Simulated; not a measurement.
In DFT-PBE with PAW potentials, ZrS$_{2}$ in the CdI2 type structure (P-3m1) relaxes to a = 3.686 Å, c = 6.766 Å. Zr has 6 nearest neighbours from 2.57 Å (octahedral); S has 3 nearest neighbours from 2.57 Å (trigonal pyramidal). Its formation energy from the elements is -1.57 eV/atom, with no fitted shifts.

The Kohn–Sham gap is 1.14 eV (indirect). The valence maximum lies at Γ and the conduction minimum at L (3 equivalent valleys).

Measured, for comparison: gap (eV) 1.70 [fundamental, indirect; temperature not stated; as given in Miłosz Rybak, Tomasz Woźniak, Magdalena Birowska et al., Nanomaterials (2022), arXiv:2210.12074] against 1.14 (no spin–orbit coupling); a (Å) 3.662 [temperature not stated; as given in Torbjörn Björkman, The Journal of Chemical Physics (2014), arXiv:1406.2436] against 3.686; c (Å) 5.805 [temperature not stated; as given in Torbjörn Björkman, The Journal of Chemical Physics (2014), arXiv:1406.2436] against 6.766 (so far off that another phase or state, or a fault of the measured value, is possible). The calculation is for a static lattice.

The PBE relaxation kept the symmetry of its start. The run is not spin-polarised. The volume lies over 15 % above that of the usual cell of this phase: another minimum, or an error of the functional. A crystal of weakly bound layers computed without a dispersion correction: the cell and the soft elastic constants depend strongly on that. The references are the lowest solids computed at this level, not always the standard phases. Scalar-relativistic: spin–orbit coupling is off unless named, which matters more the heavier the elements.

Potentials: the earlier of the program's two PAW sets.
